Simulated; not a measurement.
With the unnamed program at the r²SCAN level (PAW), ZrSe₂ in the CdI2 type structure (P-3m1) relaxes to a = 3.811 Å, c = 6.415 Å. Zr has 6 nearest neighbours from 2.70 Å (octahedral); Se has 3 nearest neighbours from 2.70 Å (trigonal pyramidal). Against the elements it lies at -1.58 eV/atom, with no fitted shifts.

The Kohn–Sham gap is 0.76 eV (indirect). The valence maximum lies at Γ and the conduction minimum at L (3 equivalent valleys).

Measured, for comparison: gap (eV) 1.18 [fundamental, indirect; temperature not stated; sources disagree; as given in Miłosz Rybak, Tomasz Woźniak, Magdalena Birowska et al., Nanomaterials (2022), arXiv:2210.12074] against 0.76 (no spin–orbit coupling); a (Å) 3.770 [temperature not stated; as given in Torbjörn Björkman, The Journal of Chemical Physics (2014), arXiv:1406.2436] against 3.811; c (Å) 6.122 [temperature not stated; as given in Torbjörn Björkman, The Journal of Chemical Physics (2014), arXiv:1406.2436] against 6.415. The calculation is for a static lattice.

Symmetry was held in the r²SCAN relaxation. The run is not spin-polarised. A crystal of weakly bound layers computed without a dispersion correction: the cell and the soft elastic constants depend strongly on that. The references are the lowest solids computed at this level, not always the standard phases. Scalar-relativistic: spin–orbit coupling is off unless named, which matters more the heavier the elements.

Potentials: the later of the program's two PAW sets.
